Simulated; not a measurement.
# AlHO (singlet): wB97M-V, B2PLYP, RKS PBE0 over a scan of the scale of all distances, 6-31G, part 2 of 3

Gaussian basis; 6-31G, all electrons in the functionals, frozen cores in the correlation of double hybrids and RPA.

### Step 8. wB97M-V, 2.040

File in.yaml:

```yaml
crystal:
  periodic: [false, false, false]
  atoms:
    - {symbol: Al, position_ang: [0.000000, 0.000000, 2.923304]}
    - {symbol: O, position_ang: [0.000000, 0.000000, -0.492615]}
    - {symbol: H, position_ang: [0.000000, 0.000000, -2.430689]}
basis:
  gaussian: {orbitals: 6-31G}
magnetization: {spin_polarized: true, initial_magnetization: 0}
hamiltonian: {xc: {name: wB97M-V}}
output: {forces: true, orbitals: {seedname: orbitals}}
```

Run with:

```bash
$ dft run in.yaml --threads 1 --pin off --events-out ev --progress --plain --max-ram 2393MiB
```

The log of the run:

```text
Functional definition: wB97M-V
  name "wB97M-V"
  cite "Mardirossian & Head-Gordon, J. Chem. Phys. 144, 214110 (2016) doi:10.1063/1.4952647"
  cite "Becke, J. Chem. Phys. 107, 8554 (1997) doi:10.1063/1.475007"
  cite "Vydrov & Van Voorhis, J. Chem. Phys. 133, 244103 (2010) doi:10.1063/1.3521275"
  # Of w^i u^j: cxij and so on, Table III.
  parameter omega = 0.3/bohr
  parameter cx = 0.15
  parameter cx01 = 1.007
  parameter cx10 = 0.259
  parameter css00 = 0.443
  parameter css04 = -1.437
  parameter css10 = -4.535
  parameter css20 = -3.390
  parameter css43 = 4.278
  parameter cos00 = 1.000
  parameter cos10 = 1.358
  parameter cos20 = 2.924
  parameter cos21 = -8.812
  parameter cos60 = -1.390
  parameter cos61 = 9.142
  parameter b = 6.0
  parameter c = 0.01
  gx(w, u) = 1 - cx + cx01*u + cx10*w
  gss(w, u) = css00 + css04*u^4 + css10*w + css20*w^2 + css43*w^4*u^3
  gos(w, u) = cos00 + cos10*w + (cos20 + cos21*u)*w^2 + (cos60 + cos61*u)*w^6
  exchange = spin_sum(e_x_unif_sr(omega)*gx(b97_w, b97_u_x)) + cx*exact_x_sr(omega) + exact_x_lr(omega)
  correlation = spin_sum(e_c_pw_mod_same_spin*gss(b97_w, b97_u_same))
      + integral(e_c_pw_mod_opposite_spin*gos(b97_w_opposite, b97_u_opposite)) + vv10(b, c)
245 factors; integrals over basis functions are off by at most 3.4e-4 eV
121 factors; integrals over basis functions are off by at most 2.0e-5 eV
mean field evaluation 1: about -8635.0572 eV, gradient 5.1e1 eV
mean field evaluation 2: about -8483.3167 eV, gradient 9.9e1 eV
mean field evaluation 4: about -8643.7627 eV, gradient 3.4e1 eV
mean field evaluation 8: about -8649.2579 eV, gradient 1.6e0 eV
mean field evaluation 16: about -8649.2898 eV, gradient 1.1e-3 eV
mean field evaluation 32: about -8649.2926 eV, gradient 5.4e-1 eV
mean field evaluation 64: about -8649.7423 eV, gradient 3.2e-1 eV
mean field evaluation 96: about -8649.9856 eV, gradient 3.4e0 eV
mean field evaluation 128: about -8650.4212 eV, gradient 1.0e0 eV
mean field -8650.43419494 eV, -317.8975931891 hartree, gradient 6.5e-7 eV, S^2 1.398356; 10 other end points of the search recorded, 0 dependent functions left out
the calculation of the forces begins
reference -8650.43423307 eV, -317.8975945903 hartree; 11, 11 occupied and 13, 13 virtual orbitals, 245 factors
Total energy: -8650.43423307 eV, -317.8975945903 hartree
Atom 0 at     0.000000     0.000000     2.923304 Å, force     0.000000    -0.000000    -0.804231 eV/Å
Atom 1 at     0.000000     0.000000    -0.492615 Å, force     0.000000     0.000000    -0.284320 eV/Å
Atom 2 at     0.000000     0.000000    -2.430689 Å, force     0.000000    -0.000000     1.088551 eV/Å
Dipole moment:    -0.000000    -0.000000     0.748561 e Å
```

It took 21 s on 1 thread of AMD EPYC 7R43, shared host.

From the report: ⟨S²⟩ of the determinant 1.398 (pure singlet: 0.00). The determinant is far from a pure spin state, so its energy mixes those of several spin states (harmless only where they are near-degenerate, as at dissociation).

From 1.000: +823.9 kJ/mol.

### Step 9. wB97M-V, 2.364

File in.yaml:

```yaml
crystal:
  periodic: [false, false, false]
  atoms:
    - {symbol: Al, position_ang: [0.000000, 0.000000, 3.387593]}
    - {symbol: O, position_ang: [0.000000, 0.000000, -0.570854]}
    - {symbol: H, position_ang: [0.000000, 0.000000, -2.816739]}
basis:
  gaussian: {orbitals: 6-31G}
magnetization: {spin_polarized: true, initial_magnetization: 0}
hamiltonian: {xc: {name: wB97M-V}}
output: {forces: true, orbitals: {seedname: orbitals}}
```

Same command.

The log of the run:

```text
Functional definition: wB97M-V
  name "wB97M-V"
  cite "Mardirossian & Head-Gordon, J. Chem. Phys. 144, 214110 (2016) doi:10.1063/1.4952647"
  cite "Becke, J. Chem. Phys. 107, 8554 (1997) doi:10.1063/1.475007"
  cite "Vydrov & Van Voorhis, J. Chem. Phys. 133, 244103 (2010) doi:10.1063/1.3521275"
  # Of w^i u^j: cxij and so on, Table III.
  parameter omega = 0.3/bohr
  parameter cx = 0.15
  parameter cx01 = 1.007
  parameter cx10 = 0.259
  parameter css00 = 0.443
  parameter css04 = -1.437
  parameter css10 = -4.535
  parameter css20 = -3.390
  parameter css43 = 4.278
  parameter cos00 = 1.000
  parameter cos10 = 1.358
  parameter cos20 = 2.924
  parameter cos21 = -8.812
  parameter cos60 = -1.390
  parameter cos61 = 9.142
  parameter b = 6.0
  parameter c = 0.01
  gx(w, u) = 1 - cx + cx01*u + cx10*w
  gss(w, u) = css00 + css04*u^4 + css10*w + css20*w^2 + css43*w^4*u^3
  gos(w, u) = cos00 + cos10*w + (cos20 + cos21*u)*w^2 + (cos60 + cos61*u)*w^6
  exchange = spin_sum(e_x_unif_sr(omega)*gx(b97_w, b97_u_x)) + cx*exact_x_sr(omega) + exact_x_lr(omega)
  correlation = spin_sum(e_c_pw_mod_same_spin*gss(b97_w, b97_u_same))
      + integral(e_c_pw_mod_opposite_spin*gos(b97_w_opposite, b97_u_opposite)) + vv10(b, c)
248 factors; integrals over basis functions are off by at most 3.2e-4 eV
121 factors; integrals over basis functions are off by at most 2.4e-5 eV
mean field evaluation 1: about -8628.9392 eV, gradient 5.4e1 eV
mean field evaluation 2: about -8457.5588 eV, gradient 1.1e2 eV
mean field evaluation 4: about -8647.2293 eV, gradient 4.5e0 eV
mean field evaluation 8: about -8647.5228 eV, gradient 2.7e-1 eV
mean field evaluation 16: about -8647.5281 eV, gradient 1.6e-2 eV
mean field evaluation 32: about -8647.5200 eV, gradient 2.3e0 eV
mean field evaluation 64: about -8649.8732 eV, gradient 1.4e-5 eV
mean field evaluation 96: about -8649.6823 eV, gradient 7.3e-1 eV
mean field evaluation 128: about -8648.6347 eV, gradient 5.4e0 eV
mean field evaluation 160: about -8648.5373 eV, gradient 4.3e0 eV
mean field -8649.87316061 eV, -317.8769755578 hartree, gradient 1.1e-7 eV, S^2 1.694735; 11 other end points of the search recorded, 0 dependent functions left out
the calculation of the forces begins
reference -8649.87319944 eV, -317.8769769846 hartree; 11, 11 occupied and 13, 13 virtual orbitals, 248 factors
Total energy: -8649.87319944 eV, -317.8769769846 hartree
Atom 0 at     0.000000     0.000000     3.387593 Å, force    -0.000000    -0.000000    -0.437334 eV/Å
Atom 1 at     0.000000     0.000000    -0.570854 Å, force    -0.000000     0.000000    -0.037151 eV/Å
Atom 2 at     0.000000     0.000000    -2.816739 Å, force    -0.000000    -0.000000     0.474485 eV/Å
Dipole moment:     0.000000    -0.000000     0.542696 e Å
```

Run time: 34 s. Hardware: 1 thread of AMD EPYC 7R43, shared host.

From the report: ⟨S²⟩ of the determinant 1.695 (pure singlet: 0.00). The determinant is far from a pure spin state, so its energy mixes those of several spin states (harmless only where they are near-degenerate, as at dissociation).

From 1.000: +878.0 kJ/mol.

### Step 10. B2PLYP, 0.895

File in.yaml:

```yaml
crystal:
  periodic: [false, false, false]
  atoms:
    - {symbol: Al, position_ang: [0.000000, 0.000000, 1.282528]}
    - {symbol: O, position_ang: [0.000000, 0.000000, -0.216123]}
    - {symbol: H, position_ang: [0.000000, 0.000000, -1.066405]}
basis:
  gaussian: {orbitals: 6-31G}
hamiltonian: {xc: {name: B2PLYP}}
correlation: {electrons: outside_noble_gas}
```

Launched as before.

The log of the run, cut to the lines that bear on the results:

```text
Functional definition: B2PLYP
  name "B2PLYP"
  cite "Grimme, J. Chem. Phys. 124, 034108 (2006) doi:10.1063/1.2148954"
  cite "Becke, Phys. Rev. A 38, 3098 (1988) doi:10.1103/PhysRevA.38.3098"
  cite "Lee, Yang & Parr, Phys. Rev. B 37, 785 (1988) doi:10.1103/PhysRevB.37.785"
[...]
248 factors; integrals over basis functions are off by at most 4.0e-4 eV
[...]
mean field -8651.69085481 eV, -317.9437745875 hartree, gradient 8.4e-6 eV, S^2 0.000000; 0 other end points of the search recorded, 0 dependent functions left out
6 core orbitals not correlated: weight in the atoms' cores, before any rotation towards them, 1.000 or more for the frozen orbitals, at most 0.000 for the correlated occupied ones
reference -8651.69095961 eV, -317.9437784390 hartree; 5, 5 occupied and 13, 13 virtual orbitals, 248 factors
second order -4.96018165 eV of doubles, -0.00000000 eV of singles
Total energy: -8653.03020866 eV, -317.9929949336 hartree
```

Run time: 0.76 s. Hardware: 1 thread of AMD EPYC 7R43, shared host.

### Step 11. B2PLYP, 1.000

File in.yaml:

```yaml
crystal:
  periodic: [false, false, false]
  atoms:
    - {symbol: Al, position_ang: [0.000000, 0.000000, 1.432992]}
    - {symbol: O, position_ang: [0.000000, 0.000000, -0.241478]}
    - {symbol: H, position_ang: [0.000000, 0.000000, -1.191514]}
basis:
  gaussian: {orbitals: 6-31G}
hamiltonian: {xc: {name: B2PLYP}}
correlation: {electrons: outside_noble_gas}
```

Launched as before.

The log of the run, cut to the lines that bear on the results:

```text
Functional definition: B2PLYP
  name "B2PLYP"
  cite "Grimme, J. Chem. Phys. 124, 034108 (2006) doi:10.1063/1.2148954"
  cite "Becke, Phys. Rev. A 38, 3098 (1988) doi:10.1103/PhysRevA.38.3098"
  cite "Lee, Yang & Parr, Phys. Rev. B 37, 785 (1988) doi:10.1103/PhysRevB.37.785"
[...]
246 factors; integrals over basis functions are off by at most 3.0e-4 eV
[...]
mean field -8652.80829892 eV, -317.9848399012 hartree, gradient 7.0e-6 eV, S^2 0.000000; 0 other end points of the search recorded, 0 dependent functions left out
6 core orbitals not correlated: weight in the atoms' cores, before any rotation towards them, 1.000 or more for the frozen orbitals, at most 0.000 for the correlated occupied ones
reference -8652.80840451 eV, -317.9848437815 hartree; 5, 5 occupied and 13, 13 virtual orbitals, 246 factors
second order -5.35299937 eV of doubles, -0.00000000 eV of singles
Total energy: -8654.25371434 eV, -318.0379579381 hartree
```

Wall time 0.73 s (1 thread of AMD EPYC 7R43, shared host).

### Step 12. B2PLYP, 1.117

File in.yaml:

```yaml
crystal:
  periodic: [false, false, false]
  atoms:
    - {symbol: Al, position_ang: [0.000000, 0.000000, 1.600652]}
    - {symbol: O, position_ang: [0.000000, 0.000000, -0.269731]}
    - {symbol: H, position_ang: [0.000000, 0.000000, -1.330921]}
basis:
  gaussian: {orbitals: 6-31G}
hamiltonian: {xc: {name: B2PLYP}}
correlation: {electrons: outside_noble_gas}
```

Same command.

The log of the run, cut to the lines that bear on the results:

```text
Functional definition: B2PLYP
  name "B2PLYP"
  cite "Grimme, J. Chem. Phys. 124, 034108 (2006) doi:10.1063/1.2148954"
  cite "Becke, Phys. Rev. A 38, 3098 (1988) doi:10.1103/PhysRevA.38.3098"
  cite "Lee, Yang & Parr, Phys. Rev. B 37, 785 (1988) doi:10.1103/PhysRevB.37.785"
[...]
245 factors; integrals over basis functions are off by at most 2.4e-4 eV
[...]
mean field -8652.24294879 eV, -317.9640636670 hartree, gradient 1.8e-6 eV, S^2 0.000000; 0 other end points of the search recorded, 0 dependent functions left out
6 core orbitals not correlated: weight in the atoms' cores, before any rotation towards them, 1.000 or more for the frozen orbitals, at most 0.000 for the correlated occupied ones
reference -8652.24306010 eV, -317.9640677577 hartree; 5, 5 occupied and 13, 13 virtual orbitals, 245 factors
second order -5.80212550 eV of doubles, -0.00000000 eV of singles
Total energy: -8653.80963398 eV, -318.0216382861 hartree
```

It took 0.75 s on 1 thread of AMD EPYC 7R43, shared host.

From 1.000: +42.8 kJ/mol.

### Step 13. B2PLYP, 1.324

File in.yaml:

```yaml
crystal:
  periodic: [false, false, false]
  atoms:
    - {symbol: Al, position_ang: [0.000000, 0.000000, 1.897281]}
    - {symbol: O, position_ang: [0.000000, 0.000000, -0.319717]}
    - {symbol: H, position_ang: [0.000000, 0.000000, -1.577565]}
basis:
  gaussian: {orbitals: 6-31G}
hamiltonian: {xc: {name: B2PLYP}}
correlation: {electrons: outside_noble_gas}
```

Launched as before.

The log of the run, cut to the lines that bear on the results:

```text
Functional definition: B2PLYP
  name "B2PLYP"
  cite "Grimme, J. Chem. Phys. 124, 034108 (2006) doi:10.1063/1.2148954"
  cite "Becke, Phys. Rev. A 38, 3098 (1988) doi:10.1103/PhysRevA.38.3098"
  cite "Lee, Yang & Parr, Phys. Rev. B 37, 785 (1988) doi:10.1103/PhysRevB.37.785"
[...]
245 factors; integrals over basis functions are off by at most 2.5e-4 eV
[...]
mean field -8649.81358889 eV, -317.8747863376 hartree, gradient 3.6e-6 eV, S^2 0.000000; 0 other end points of the search recorded, 0 dependent functions left out
6 core orbitals not correlated: weight in the atoms' cores, before any rotation towards them, 1.000 or more for the frozen orbitals, at most 0.000 for the correlated occupied ones
reference -8649.81370027 eV, -317.8747904305 hartree; 5, 5 occupied and 13, 13 virtual orbitals, 245 factors
second order -6.58885049 eV of doubles, -0.00000000 eV of singles
Total energy: -8651.59268990 eV, -317.9401670936 hartree
```

Wall time 0.72 s (1 thread of AMD EPYC 7R43, shared host).

From 1.000: +256.7 kJ/mol.

### Step 14. B2PLYP, 1.482

File in.yaml:

```yaml
crystal:
  periodic: [false, false, false]
  atoms:
    - {symbol: Al, position_ang: [0.000000, 0.000000, 2.123694]}
    - {symbol: O, position_ang: [0.000000, 0.000000, -0.357870]}
    - {symbol: H, position_ang: [0.000000, 0.000000, -1.765824]}
basis:
  gaussian: {orbitals: 6-31G}
magnetization: {spin_polarized: true, initial_magnetization: 0}
hamiltonian: {xc: {name: B2PLYP}}
correlation: {electrons: outside_noble_gas}
```

The command is unchanged.

The log of the run, cut to the lines that bear on the results:

```text
Functional definition: B2PLYP
  name "B2PLYP"
  cite "Grimme, J. Chem. Phys. 124, 034108 (2006) doi:10.1063/1.2148954"
  cite "Becke, Phys. Rev. A 38, 3098 (1988) doi:10.1103/PhysRevA.38.3098"
  cite "Lee, Yang & Parr, Phys. Rev. B 37, 785 (1988) doi:10.1103/PhysRevB.37.785"
[...]
245 factors; integrals over basis functions are off by at most 3.1e-4 eV
[...]
mean field -8647.87942643 eV, -317.8037071782 hartree, gradient 6.5e-7 eV, S^2 0.000000; 2 other end points of the search recorded, 0 dependent functions left out
6 core orbitals not correlated: weight in the atoms' cores, before any rotation towards them, 1.000 or more for the frozen orbitals, at most 0.000 for the correlated occupied ones
reference -8647.87954575 eV, -317.8037115630 hartree; 5, 5 occupied and 13, 13 virtual orbitals, 245 factors
second order -7.13846498 eV of doubles, -0.00000000 eV of singles
Total energy: -8649.80693129 eV, -317.8745416753 hartree
```

It took 1.4 s on 1 thread of AMD EPYC 7R43, shared host.

From the report: ⟨S²⟩ of the determinant 0.000 (pure singlet: 0.00).

From 1.000: +429.0 kJ/mol.

(Continued in part 3 of 3.)
